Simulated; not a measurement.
Rock-salt RbI was calculated with r²SCAN+rVV10 (PAW).

Run with plane-wave cutoff 560 eV, 8×8×8 k mesh, Fermi–Dirac smearing 0.01 eV, scalar-relativistic PAW data made under PBE.

Energies at three volumes about the minimum:

| V (Å³/atom) | E − E_lowest (meV/atom) |
|---|---|
| 47.699 | 0.79 |
| 48.673 | 0.00 |
| 49.646 | 0.74 |

Fit a parabola by hand: where is the minimum, what lattice constant follows, and what is the bulk modulus?

Slopes: (0.00 − 0.79)/(48.673 − 47.699) = -0.811 and (0.74 − 0.00)/(49.646 − 48.673) = 0.761 meV/Å³. Curvature E″ = 2 × (0.761 − (-0.811))/(49.646 − 47.699) = 1.615 meV/Å⁶. From the middle of the first interval, the slope vanishes at V0 = 48.1860 − (-0.811)/1.615 = 48.688 Å³/atom. B = V0 E″ = 48.688 × 1.615 meV/Å³ × 0.1602 GPa per meV/Å³ = 12.6 GPa. With 8 atoms in the cube, a = (8 × 48.688)^(1/3) = 7.303 Å. The full Birch–Murnaghan fit to all volumes gives V0 = 48.667 Å³/atom and B0 = 12.6 GPa.

Measured, for comparison: bulk modulus 13.1 GPa (4 K, zero-point motion not removed; as tabulated in Doll and Stoll (1998), arXiv:cond-mat/9801031); lattice constant a 7.263 Å (low temperature, zero-point motion not removed; as tabulated in Doll and Stoll (1998), arXiv:cond-mat/9801031). Computed (rounded) less measured: bulk modulus -4 %.

The program is a quantum-chemistry and plane-wave code.
